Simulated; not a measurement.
**NH3O (triplet): correlated methods under varied settings at distance N1–H4 along a hydrogen transfer = 1.088 Å**

Aim: run NH3O (triplet) at one geometry under a spread of methods and options, and see what each costs and gives.

Computed with an electronic-structure code, Gaussian basis. Level: the settings change from run to run.

7 further runs of the same task are left out: 5 that didn't finish, 2 set aside as unsound or not needed.

## 1. What is computed

The geometry derives from fragments relaxed apart (PBE0/def2-TZVP) and kept rigid, so it is no stationary point. A hydrogen atom is moved between rigid fragments.

5 atoms, charge 0, spin multiplicity 3.

Atoms are counted from 1 here; the program's logs count them from 0.

Bond lengths: N1–H2 1.012 Å, N1–H3 1.012 Å, N1–H4 1.088 Å, H4–O5 1.179 Å. Angles: H2–N1–H3 107.1°, H2–N1–H4 107.1°, H3–N1–H4 107.1°, N1–H4–O5 180.0°.

Coordinates:

```xyz
5

N    -1.1132   -0.0173   -0.0269
H    -1.4105    0.9506   -0.0269
H    -1.4105   -0.4196    0.8534
H    -0.0252   -0.0173   -0.0269
O     1.1538   -0.0173   -0.0269
```

## 2. NEVPT2(2,8)/cc-pVDZ

in.yaml reads:

```yaml
crystal:
  periodic: [false, false, false]
  atoms:
    - {symbol: N, position_ang: [-1.113173, -0.017258, -0.026862]}
    - {symbol: H, position_ang: [-1.410452, 0.950575, -0.026861]}
    - {symbol: H, position_ang: [-1.410452, -0.419557, 0.853398]}
    - {symbol: H, position_ang: [-0.025173, -0.017258, -0.026862]}
    - {symbol: O, position_ang: [1.153827, -0.017257, -0.026862]}
basis:
  gaussian: {orbitals: cc-pVDZ}
magnetization: {spin_polarized: false, initial_magnetization: 2}
correlation: {method: sc_nevpt2, electrons: valence, active_space: {window: {electrons: 2, orbitals: 8}}}
```

The run is started by

```console
$ dft run in.yaml --threads 1 --pin off --events-out ev --progress --plain --max-ram 2393MiB
```

Log:

```text
Functional definition: HF
  name "HF"
  cite "Fock, Z. Phys. 61, 126 (1930) doi:10.1007/BF01340294"
  parent pbe
  exchange = exact_x
  correlation = 0
393 factors; integrals over basis functions are off by at most 1.2e-3 eV
mean field evaluation 1: about -3559.4102 eV, gradient 2.0e1 eV
mean field evaluation 2: about -3559.4377 eV, gradient 2.0e1 eV
mean field evaluation 4: about -3561.9400 eV, gradient 3.6e0 eV
mean field evaluation 8: about -3562.3248 eV, gradient 1.4e0 eV
mean field evaluation 16: about -3562.3564 eV, gradient 1.0e-6 eV
mean field evaluation 32: about -3562.3009 eV, gradient 1.1e-2 eV
mean field evaluation 64: about -3562.3009 eV, gradient 5.2e-3 eV
mean field evaluation 96: about -3562.3521 eV, gradient 8.0e-1 eV
mean field evaluation 128: about -3560.1151 eV, gradient 2.0e1 eV
mean field evaluation 160: about -3562.2716 eV, gradient 1.3e0 eV
mean field evaluation 192: about -3562.3559 eV, gradient 1.9e-1 eV
mean field -3562.35642155 eV, -130.9141838401 hartree, gradient 9.4e-6 eV, S^2 2.000000; 13 other end points of the search recorded, 0 dependent functions left out
reference -3562.35642155 eV, -130.9141838401 hartree; 10, 8 occupied and 33, 35 virtual orbitals, 393 factors
state -3562.55761016 eV, -130.9215773853 hartree
state -3562.55761016 eV, -130.9215773853 hartree; corrected -3570.81627199 eV, -131.2250776096 hartree
Total energy: -3570.81627199 eV, -131.2250776096 hartree
```

It took 5.5 s on 1 thread of Arm Neoverse V2, shared host.

From the report: 40 determinants; active occupations 1.00, 1.00, 0.00, 0.00, 0.00, 0.00, 0.00, 0.00.

## 3. MP2 on UHF/cc-pVDZ

Edit in.yaml of step 2 so:

```diff
@@ -9,4 +9,6 @@
 basis:
-  gaussian: {orbitals: cc-pVDZ}
-magnetization: {spin_polarized: false, initial_magnetization: 2}
-correlation: {method: sc_nevpt2, electrons: valence, active_space: {window: {electrons: 2, orbitals: 8}}}
+  gaussian: {orbitals: cc-pVDZ, fitting: {mean_field: def2-universal-jkfit}}
+magnetization: {spin_polarized: true, initial_magnetization: 2}
+correlation: {method: mp2, electrons: outside_noble_gas}
+scf: {lower_state_search: light}
+output: {forces: true}
```

Same command.

Log:

```text
Functional definition: HF
  name "HF"
  cite "Fock, Z. Phys. 61, 126 (1930) doi:10.1007/BF01340294"
  parent pbe
  exchange = exact_x
  correlation = 0
208 factors; integrals over basis functions are off by at most 1.9e-1 eV
mean field evaluation 1: about -3560.4483 eV, gradient 1.6e1 eV
mean field evaluation 2: about -3562.2006 eV, gradient 6.1e0 eV
mean field evaluation 4: about -3562.6344 eV, gradient 1.2e0 eV
mean field evaluation 8: about -3562.7167 eV, gradient 1.7e-1 eV
mean field evaluation 16: about -3562.6552 eV, gradient 3.1e-1 eV
mean field evaluation 32: about -3562.6070 eV, gradient 5.3e0 eV
mean field evaluation 64: about -3562.6630 eV, gradient 1.7e-6 eV
mean field -3562.71855824 eV, -130.9274921179 hartree, gradient 5.4e-6 eV, S^2 2.031666; 11 other end points of the search recorded, 0 dependent functions left out
2 core orbitals not correlated: weight in the atoms' cores, before any rotation towards them, 1.000 or more for the frozen orbitals, at most 0.000 for the correlated occupied ones
reference -3562.71855824 eV, -130.9274921179 hartree; 8, 6 occupied and 33, 35 virtual orbitals, 208 factors
second order -8.43766167 eV of doubles, -0.00000000 eV of singles
the calculation of the forces begins
Total energy: -3571.15621991 eV, -131.2375704650 hartree
Atom 0 at    -1.113173    -0.017258    -0.026862 Å, force    -1.419833    -0.574847    -0.894755 eV/Å
Atom 1 at    -1.410452     0.950575    -0.026861 Å, force     0.060467     0.592860     0.192024 eV/Å
Atom 2 at    -1.410452    -0.419557     0.853398 Å, force     0.060467    -0.071786     0.619034 eV/Å
Atom 3 at    -0.025173    -0.017258    -0.026862 Å, force    -0.864011    -0.056996    -0.088714 eV/Å
Atom 4 at     1.153827    -0.017257    -0.026862 Å, force     2.162910     0.110769     0.172412 eV/Å
Dipole moment:    -0.202026     0.177471     0.276236 e Å
```

Run time: 0.75 s. Hardware: 1 thread of Arm Neoverse V2, shared host.

From the report: ⟨S²⟩ of the determinant 2.032 (pure triplet: 2.00).

## 4. BCCD on ROHF/6-31G

Edit in.yaml of step 3 so:

```diff
@@ -9,6 +9,5 @@
 basis:
-  gaussian: {orbitals: cc-pVDZ, fitting: {mean_field: def2-universal-jkfit}}
-magnetization: {spin_polarized: true, initial_magnetization: 2}
-correlation: {method: mp2, electrons: outside_noble_gas}
-scf: {lower_state_search: light}
+  gaussian: {orbitals: 6-31G}
+magnetization: {spin_polarized: false, initial_magnetization: 2}
+correlation: {method: bccd, electrons: outside_noble_gas}
 output: {forces: true}
```

Launched as before.

Log:

```text
Functional definition: HF
  name "HF"
  cite "Fock, Z. Phys. 61, 126 (1930) doi:10.1007/BF01340294"
  parent pbe
  exchange = exact_x
  correlation = 0
303 factors; integrals over basis functions are off by at most 2.4e-4 eV
mean field evaluation 1: about -3557.3188 eV, gradient 2.2e1 eV
mean field evaluation 2: about -3557.3195 eV, gradient 2.2e1 eV
mean field evaluation 4: about -3560.4466 eV, gradient 4.5e0 eV
mean field evaluation 8: about -3561.0129 eV, gradient 1.6e0 eV
mean field evaluation 16: about -3561.0434 eV, gradient 1.7e-6 eV
mean field evaluation 32: about -3561.0434 eV, gradient 3.9e-3 eV
mean field evaluation 64: about -3559.9480 eV, gradient 1.0e1 eV
mean field evaluation 96: about -3561.0431 eV, gradient 6.4e-2 eV
mean field evaluation 128: about -3560.9825 eV, gradient 1.7e-3 eV
mean field evaluation 160: about -3559.0592 eV, gradient 6.4e0 eV
mean field evaluation 192: about -3560.1720 eV, gradient 2.2e0 eV
mean field evaluation 224: about -3560.4535 eV, gradient 1.8e-2 eV
mean field evaluation 256: about -3552.4962 eV, gradient 3.1e-2 eV
mean field evaluation 288: about -3559.5914 eV, gradient 3.3e0 eV
mean field evaluation 320: about -3558.7088 eV, gradient 7.1e-1 eV
mean field evaluation 352: about -3534.6650 eV, gradient 3.6e1 eV
mean field evaluation 384: about -3560.1173 eV, gradient 2.0e0 eV
mean field evaluation 416: about -3552.8899 eV, gradient 7.4e-2 eV
mean field -3561.04342765 eV, -130.8659322040 hartree, gradient 1.8e-6 eV, S^2 2.000000; 15 other end points of the search recorded, 0 dependent functions left out
mean field evaluation 448: about -3561.2961 eV, gradient 1.8e-1 eV
mean field evaluation 480: about -3560.5202 eV, gradient 1.1e0 eV
determinant -3561.04342765 eV, -130.8659322040 hartree, with singles and doubles -3566.85833403 eV, -131.0796260721 hartree
determinant -3560.98253083 eV, -130.8636942872 hartree, with singles and doubles -3566.76759364 eV, -131.0762914242 hartree
determinant -3560.45352098 eV, -130.8442535340 hartree, with singles and doubles -3565.69375862 eV, -131.0368287153 hartree
determinant -3558.72217645 eV, -130.7806277959 hartree, with singles and doubles -3565.03106363 eV, -131.0124751237 hartree
determinant -3561.04342765 eV, -130.8659322040 hartree, with singles and doubles -3566.87213480 eV, -131.0801332412 hartree
determinant -3560.98253083 eV, -130.8636942872 hartree, with singles and doubles -3566.78680065 eV, -131.0769972691 hartree
2 core orbitals not correlated: weight in the atoms' cores, before any rotation towards them, 1.000 or more for the frozen orbitals, at most 0.000 for the correlated occupied ones
reference -3561.04342765 eV, -130.8659322040 hartree; 8, 6 occupied and 14, 16 virtual orbitals, 303 factors
second order -4.99412805 eV of doubles, -0.13133645 eV of singles
cycle   1  -5.81466130 eV  change    1.4e-2 eV  update   2.5e-2
cycle   2  -5.82427342 eV  change   -9.6e-3 eV  update   7.9e-3
cycle   3  -5.82054376 eV  change    3.7e-3 eV  update   3.5e-3
cycle   4  -5.81813788 eV  change    2.4e-3 eV  update   1.8e-3
cycle   5  -5.81864243 eV  change   -5.0e-4 eV  update   9.4e-4
cycle   6  -5.81878634 eV  change   -1.4e-4 eV  update   5.7e-4
cycle   7  -5.81892388 eV  change   -1.4e-4 eV  update   3.9e-4
cycle   8  -5.81893972 eV  change   -1.6e-5 eV  update   2.3e-4
cycle   9  -5.81887535 eV  change    6.4e-5 eV  update   9.7e-5
cycle  10  -5.81884328 eV  change    3.2e-5 eV  update   2.6e-5
cycle  11  -5.81884061 eV  change    2.7e-6 eV  update   8.1e-6
cycle  12  -5.81883820 eV  change    2.4e-6 eV  update   3.0e-6
cycle  13  -5.81883859 eV  change   -3.9e-7 eV  update   1.3e-6
cycle  14  -5.81883861 eV  change   -1.8e-8 eV  update   7.2e-7
cycle  15  -5.81883891 eV  change   -3.0e-7 eV  update   4.6e-7
cycle  16  -5.81883882 eV  change    9.3e-8 eV  update   2.6e-7
cycle  17  -5.81883893 eV  change   -1.1e-7 eV  update   1.6e-7
cycle  18  -5.81883890 eV  change    2.5e-8 eV  update   7.1e-8
cycle  19  -5.81883891 eV  change   -1.1e-8 eV  update   4.9e-8
cycle  20  -5.81883898 eV  change   -6.3e-8 eV  update   3.1e-8
cycle  21  -5.81883896 eV  change    2.1e-8 eV  update   2.8e-8
the calculation of the forces begins
Total energy: -3566.86226660 eV, -131.0797705915 hartree
Atom 0 at    -1.113173    -0.017258    -0.026862 Å, force    -1.133528     0.062596     0.097432 eV/Å
Atom 1 at    -1.410452     0.950575    -0.026861 Å, force    -0.268426     0.722196    -0.291826 eV/Å
Atom 2 at    -1.410452    -0.419557     0.853398 Å, force    -0.268425    -0.565615     0.535545 eV/Å
Atom 3 at    -0.025173    -0.017258    -0.026862 Å, force    -1.742455    -0.332161    -0.517011 eV/Å
Atom 4 at     1.153827    -0.017257    -0.026862 Å, force     3.412834     0.112985     0.175861 eV/Å
Dipole moment:    -0.216824     0.238824     0.371732 e Å
```

Wall time 2.7 s (1 thread of Arm Neoverse V2, shared host).

From the report: correlation -5.8188 eV; largest double amplitude 0.04.

## 5. BCCD on ROHF/cc-pVDZ

Edit in.yaml of step 4 so:

```diff
@@ -9,3 +9,3 @@
 basis:
-  gaussian: {orbitals: 6-31G}
+  gaussian: {orbitals: cc-pVDZ}
 magnetization: {spin_polarized: false, initial_magnetization: 2}
```

The command is unchanged.

Log:

```text
Functional definition: HF
  name "HF"
  cite "Fock, Z. Phys. 61, 126 (1930) doi:10.1007/BF01340294"
  parent pbe
  exchange = exact_x
  correlation = 0
393 factors; integrals over basis functions are off by at most 1.2e-3 eV
mean field evaluation 1: about -3559.4102 eV, gradient 2.0e1 eV
mean field evaluation 2: about -3559.4377 eV, gradient 2.0e1 eV
mean field evaluation 4: about -3561.9400 eV, gradient 3.6e0 eV
mean field evaluation 8: about -3562.3248 eV, gradient 1.4e0 eV
mean field evaluation 16: about -3562.3564 eV, gradient 1.0e-6 eV
mean field evaluation 32: about -3562.3564 eV, gradient 1.6e-2 eV
mean field evaluation 64: about -3556.3261 eV, gradient 4.1e1 eV
mean field evaluation 96: about -3562.3055 eV, gradient 2.9e-1 eV
mean field evaluation 128: about -3561.9384 eV, gradient 5.4e0 eV
mean field evaluation 160: about -3562.3009 eV, gradient 3.8e-5 eV
mean field evaluation 192: about -3562.3009 eV, gradient 1.2e-4 eV
mean field evaluation 224: about -3560.8548 eV, gradient 9.5e0 eV
mean field evaluation 256: about -3561.7636 eV, gradient 3.5e-1 eV
mean field evaluation 288: about -3554.5023 eV, gradient 2.3e-4 eV
mean field evaluation 320: about -3561.1303 eV, gradient 3.4e0 eV
mean field evaluation 352: about -3546.2818 eV, gradient 4.5e-4 eV
mean field evaluation 384: about -3559.9376 eV, gradient 1.8e-1 eV
mean field evaluation 416: about -3552.3523 eV, gradient 9.7e-4 eV
mean field evaluation 448: about -3562.3563 eV, gradient 1.0e-1 eV
mean field evaluation 480: about -3554.5083 eV, gradient 4.7e-2 eV
mean field -3562.35642155 eV, -130.9141838401 hartree, gradient 9.4e-6 eV, S^2 2.000000; 15 other end points of the search recorded, 0 dependent functions left out
mean field evaluation 512: about -3559.6795 eV, gradient 1.9e1 eV
mean field evaluation 544: about -3562.6644 eV, gradient 4.2e-4 eV
mean field evaluation 576: about -3562.6644 eV, gradient 2.1e-4 eV
determinant -3562.35642155 eV, -130.9141838401 hartree, with singles and doubles -3572.02248061 eV, -131.2694049588 hartree
determinant -3562.30092305 eV, -130.9121443077 hartree, with singles and doubles -3571.94810718 eV, -131.2666717855 hartree
determinant -3561.76472597 eV, -130.8924394287 hartree, with singles and doubles -3570.90543696 eV, -131.2283543617 hartree
determinant -3559.93777803 eV, -130.8253003303 hartree, with singles and doubles -3569.59817366 eV, -131.1803133213 hartree
determinant -3562.35642155 eV, -130.9141838401 hartree, with singles and doubles -3572.03588737 eV, -131.2698976479 hartree
determinant -3562.30092305 eV, -130.9121443077 hartree, with singles and doubles -3571.96530300 eV, -131.2673037201 hartree
2 core orbitals not correlated: weight in the atoms' cores, before any rotation towards them, 1.000 or more for the frozen orbitals, at most 0.000 for the correlated occupied ones
reference -3562.35642155 eV, -130.9141838401 hartree; 8, 6 occupied and 33, 35 virtual orbitals, 393 factors
second order -8.59080987 eV of doubles, -0.19367084 eV of singles
cycle   1  -9.66882145 eV  change    1.1e-2 eV  update   2.3e-2
cycle   2  -9.67935577 eV  change   -1.1e-2 eV  update   8.1e-3
cycle   3  -9.67476046 eV  change    4.6e-3 eV  update   3.7e-3
cycle   4  -9.67239181 eV  change    2.4e-3 eV  update   2.2e-3
cycle   5  -9.67322311 eV  change   -8.3e-4 eV  update   1.3e-3
cycle   6  -9.67336205 eV  change   -1.4e-4 eV  update   8.0e-4
cycle   7  -9.67330097 eV  change    6.1e-5 eV  update   5.4e-4
cycle   8  -9.67321242 eV  change    8.9e-5 eV  update   3.1e-4
cycle   9  -9.67315275 eV  change    6.0e-5 eV  update   1.4e-4
cycle  10  -9.67311077 eV  change    4.2e-5 eV  update   3.6e-5
cycle  11  -9.67310811 eV  change    2.7e-6 eV  update   1.3e-5
cycle  12  -9.67310189 eV  change    6.2e-6 eV  update   3.7e-6
cycle  13  -9.67310270 eV  change   -8.1e-7 eV  update   1.4e-6
cycle  14  -9.67310262 eV  change    8.0e-8 eV  update   6.0e-7
cycle  15  -9.67310277 eV  change   -1.5e-7 eV  update   2.5e-7
cycle  16  -9.67310278 eV  change   -5.7e-9 eV  update   1.2e-7
cycle  17  -9.67310273 eV  change    4.9e-8 eV  update   4.7e-8
cycle  18  -9.67310280 eV  change   -7.5e-8 eV  update   3.1e-8
cycle  19  -9.67310279 eV  change    7.1e-9 eV  update   2.2e-8
the calculation of the forces begins
the multipliers restart with 30 DIIS vectors
Total energy: -3572.02952435 eV, -131.2696638111 hartree
Atom 0 at    -1.113173    -0.017258    -0.026862 Å, force    -1.527022    -0.595228    -0.926478 eV/Å
Atom 1 at    -1.410452     0.950575    -0.026861 Å, force     0.005420     0.659475     0.188313 eV/Å
Atom 2 at    -1.410452    -0.419557     0.853398 Å, force     0.005420    -0.102850     0.678079 eV/Å
Atom 3 at    -0.025173    -0.017258    -0.026862 Å, force    -0.939113    -0.068724    -0.106970 eV/Å
Atom 4 at     1.153827    -0.017257    -0.026862 Å, force     2.455295     0.107328     0.167055 eV/Å
Dipole moment:    -0.211428     0.174430     0.271503 e Å
```

It took 40 s on 1 thread of Arm Neoverse V2, shared host.

From the report: correlation -9.6731 eV; largest double amplitude 0.04.

## 6. The runs in one table

Where basis and cores are those of an earlier UCCSDT(Q)/cc-pVDZ run (-3572.2758 eV), and the state is the same kind, the miss against it is given.

```csv
level,correlated,functions,energy (eV),from UCCSDT(Q) (meV),time
"NEVPT2(2,8)/cc-pVDZ",valence,43,-3570.8163,,5.5 s
MP2 on UHF/cc-pVDZ,outside noble gas,43,-3571.1562,1119.6,0.75 s
BCCD on ROHF/6-31G,outside noble gas,24,-3566.8623,,2.7 s
BCCD on ROHF/cc-pVDZ,outside noble gas,43,-3572.0295,246.2,40 s
```

## 7. Summary of results

| quantity | value |
| --- | --- |
| runs | 4 |
| quickest | MP2 on UHF/cc-pVDZ, 0.75 s |
| slowest | BCCD on ROHF/cc-pVDZ, 40 s |

Total energies in different bases, with other cores or another treatment of relativity can't be set against each other. BCCD on ROHF/cc-pVDZ took 53 times as long as MP2 on UHF/cc-pVDZ; the jobs differ in more than the method. Among the correlated runs with a miss given, it spans +246 to +1120 meV.
